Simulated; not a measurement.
## Computed properties of CaS

CaS (rock salt, Fm-3m), a = 5.6331 Å, b = 5.6331 Å, c = 5.6331 Å, α = 90.00°, β = 90.00°, γ = 90.00°; the cell used has 2 atoms.

Space group Fm-3m (No. 225), rock salt; conventional cell a = 5.6331 Å, b = 5.6331 Å, c = 5.6331 Å, α = 90.00°, β = 90.00°, γ = 90.00°.

Method: plane-wave PAW PBEsol. The cell and atoms are relaxed at this level. Other levels are named where they apply.

**Cell and energy**

```
Property                                                       Value
-----------------------------------------------------  -------------
Volume per atom                                             22.34 Å³
Density                                                   2.68 g/cm³
Formation energy from the elements (no fitted shifts)  -2.22 eV/atom
```

**Electronic structure**

```
Item                                                                                              Value
--------------------------------------------  ---------------------------------------------------------
Band gap                                                                             2.16 eV (indirect)
Valence-band maximum                                                                               at Γ
Conduction-band minimum                                                     at X (3 equivalent valleys)
Smallest direct gap on the standard path                                                        3.00 eV
Electron effective mass                                           0.29, 0.29, 1.4 mₑ (principal values)
Hole effective mass, band 1 of 3 at the edge    1.1 along [100], 1.1 along [110], 0.79 along [111] (mₑ)
Hole effective mass, band 2 of 3 at the edge   1.1 along [100], 0.69 along [110], 0.79 along [111] (mₑ)
Hole effective mass, band 3 of 3 at the edge  0.22 along [100], 0.24 along [110], 0.26 along [111] (mₑ)
HSE06 gap on the PBEsol cell                                                                    3.33 eV
```

**Mechanics**

```
Item                                                                          Result
--------------------------------------------  --------------------------------------
Bulk modulus (Birch–Murnaghan fit)                                          61.6 GPa
Pressure derivative B′                                                           4.1
Elastic constants (relaxed ions, GPa)              C11 = 139, C12 = 23.1, C44 = 33.9
Mechanical stability                          stable (all eigenvalues of C positive)
Hill bulk and shear moduli                                         61.6 and 42.0 GPa
Young's modulus                                                              103 GPa
Poisson's ratio                                                                 0.22
Debye temperature from the elastic constants                                   463 K
```

**Dielectric response**

```
Quantity                                               Result
----------------------------------------  -------------------
Electronic dielectric constant ε∞ (DFPT)                 5.21
Born charges (a third of the trace)       Ca +2.35, S -2.35 e
```

Measured values beside these (the calculation is for a static lattice, so differences also hold thermal and zero-point effects unless the basis says static lattice):

```tsv
quantity	measured	PBEsol	basis and source
gap (eV)	4.43	2.16; HSE06 3.33	temperature not stated; as given in David Waroquiers, Aurélien Lherbier, Anna Miglio et al., Physical Review B (2013), arXiv:1302.6756
a (Å)	5.689	5.633	room temperature; as given in M J Lucero, T M Henderson, G E Scuseria, Journal of Physics Condensed Matter (2012), arXiv:1111.4515
B₀ (GPa)	64.0	61.6	temperature not stated; as given in S. C. Rakesh Roshan, N. Yedukondalu, Rajmohan Muthaiah et al., ACS Applied Energy Materials (2021), arXiv:2110.13857
ΔH_f (eV/atom)	-2.45	-2.22	room temperature; 298 K; as given in Yubo Zhang, Daniil A. Kitchaev, Julia Yang et al., npj Computational Materials (2018), doi:10.1038/s41524-018-0065-z
```

The cell was relaxed with PBEsol under the symmetry of its start. The references are the lowest solids computed at this level, not always the standard phases.

Potentials: the later of the program's two PAW sets.
